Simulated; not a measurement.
In the unnamed program at the PBEsol level (PAW), Ru in the hcp (Mg type) structure (P6_3/mmc) relaxes to a = 2.691 Å, c = 4.251 Å. Ru has 12 nearest neighbours from 2.63 Å (anticuboctahedral).

Electronic character: metallic (no gap). Gap from PBEsol with spin–orbit coupling: none (metallic).

The bulk modulus is 347 GPa. The relaxed-ion elastic constants in GPa are C11 = 629, C12 = 204, C13 = 189, C33 = 707, C44 = 205. The elastic constants imply a Debye temperature near 577 K. The highest mode at Γ lies at 263 cm⁻¹.

Measured, for comparison: V (Å³/atom) 13.45 [static lattice; 0 K; as given in K. Lejaeghere, V. Van Speybroeck, G. Van Oost et al., Critical reviews in solid state and materials sciences (2013), arXiv:1204.2733] against 13.32; B₀ (GPa) 318 [static lattice; 0 K; as given in Vázquez-Parga, Fernández-Martínez, Viñes, J. Chem. Theory Comput. (2023), doi:10.1021/acs.jctc.3c00612] against 347; C11 (GPa) 563 [temperature not stated; as given in Michael J. Mehl, Dimitrios A. Papaconstantopoulos, Physical review. B, Condensed matter (1996), arXiv:mtrl-th/9602003] against 629. The calculation is for a static lattice.

The cell was relaxed with PBEsol under the symmetry of its start; of distortions, only those at the zone centre were tested. No spin polarisation was allowed. As this level gives no gap, shear constants depend on the k-mesh and smearing (Fermi–Dirac, 0.1 eV here). As this level gives no gap, phonon frequencies hold no LO–TO term and depend on the k-mesh and smearing (Fermi–Dirac, 0.1 eV here). Axis ratios of metals converge slowly with the k-mesh, so a and c are less sure than the volume. Spin–orbit coupling is left out wherever it is not named.

Potentials: the earlier of the program's two PAW sets. The files were generated under PBE; for other functionals the program regenerates the frozen cores, and for LDA and PBEsol the local potential too.
